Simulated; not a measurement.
Here is the system:

InAs:
```
InAs
1.0
    0.00000     3.09334     3.09334
    3.09334     0.00000     3.09334
    3.09334     3.09334     0.00000
In As
1 1
Direct
  0.25000   0.25000   0.25000
  0.00000   0.00000   0.00000
```

This is the PBE-relaxed structure.

All from PBE (plane waves, PAW), unless another level is named. Estimate the electronic character.

no gap, with almost no states at the Fermi level (zero-gap or semimetallic).

And the formation energy from the elements (no fitted shifts)?

-0.24 eV/atom.

Space group F-43m (zinc blende). The cell was relaxed with PBE under the symmetry of its start. The measured gap is 0.44 eV (E0, Γ; static lattice; as given in arXiv:2302.06325), which this level misses. The references are the lowest solids computed at this level, not always the standard phases. Spin–orbit coupling is left out wherever it is not named.

Potentials: the earlier of the program's two PAW sets.
